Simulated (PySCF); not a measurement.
# difluoromethane (CH₂F₂): NMR shifts and spin-spin couplings

Aim: predict the NMR shifts and spin-spin couplings of difluoromethane (CH₂F₂) (`FCF`).

Programs: PySCF 2.14.0, with density-fitted response routines of our own. Each step states its level of theory. These are calculated values for one molecule in the gas phase, unless marked as measured. Atoms are numbered from 0 throughout.

## Step 1: The molecule as given

5 atoms, charge 0, multiplicity 1; geometry from: GFN2-xTB.

Bonds of the start (Å): F0–C1 1.34, C1–F2 1.34, C1–H3 1.10, C1–H4 1.10.

## Step 2: Nuclear shieldings: PBE0/pcSseg-1

Job settings and geometry (Å):

```
{"job": {"kind": "nmr", "xc": "PBE0", "basis": "pcSseg-1"}, "charge": 0, "multiplicity": 1}
F     -1.061798     0.749492    -0.067319
C     -0.000677    -0.072943    -0.001414
F      1.112605     0.679818     0.021301
H     -0.057188    -0.650432     0.931565
H      0.015680    -0.703082    -0.901319
```

With the program's defaults for keys left out, this is: GIAO PBE0/pcSseg-1 NMR shielding, non-relativistic, gas phase.

**Question.** This job is followed by: B3LYP/pcJ-1 indirect spin-spin coupling, non-relativistic, gas phase. Predict these results of the whole session: ¹³C shifts against TMS (PBE0/pcSseg-1); ¹H shifts against TMS (PBE0/pcSseg-1, means over atoms taken as alike); ¹⁹F shifts against CFCl3 (PBE0/pcSseg-1, means over atoms taken as alike); largest coupling of the table (B3LYP/pcJ-1).

As calculated:

```
                                                                 quantity                                                      value
                                   ¹³C shifts against TMS (PBE0/pcSseg-1)                                                  113.6 ppm
   ¹H shifts against TMS (PBE0/pcSseg-1, means over atoms taken as alike)                                                   6.05 ppm
¹⁹F shifts against CFCl3 (PBE0/pcSseg-1, means over atoms taken as alike)                                                 -157.4 ppm
                                 measured, and computed on the same scale  H3 σ 25.33, 25.67; C1 σ 77.7, 73.3; F0 σ 338.9, 328.4 ppm
                              largest coupling of the table (B3LYP/pcJ-1)                                    ²J(F,F) F0–F2, 315.0 Hz
```

What this shows: At PBE0/pcSseg-1: The widest tensor belongs to F0, F2: span 226 ppm, with a paramagnetic part of -143 ppm. The one measured ¹H shielding is missed by +0.34 ppm (computed less measured, unscaled). The one measured ¹³C shielding is missed by -4.4 ppm (computed less measured, unscaled). The one measured ¹⁹F shielding is missed by -10.6 ppm (computed less measured, unscaled). Vibration and temperature are missing from the calculation, so part of the miss against the measured shifts is not the functional's. Of the pairs tabulated at B3LYP/pcJ-1, F0–F2 couples most strongly (315.0 Hz; Fermi contact 61.0 Hz). Density functionals describe couplings to fluorine poorly, F–F couplings above all, so those rows are rough. The 3 measured couplings differ from the computed sizes by 24.4 Hz on average; vibrational averaging and surroundings are not included.

**Sources of the measured values.**

Jackowski, Slowinski, Molecules 2023, 28, 1499 reports, for the gas: ¹H shielding of H3, H4 25.331 ppm; ¹³C shielding of C1 77.726 ppm; ¹⁹F shielding of F0, F2 338.935 ppm.

Wall time of the runs with 5 atoms in the input: PBE0/pcSseg-1 NMR shielding, 2.4 s; B3LYP/pcJ-1 indirect spin-spin coupling, 3.4 s. They ran on one thread (processor not recorded). Each time covers all that its run computed.
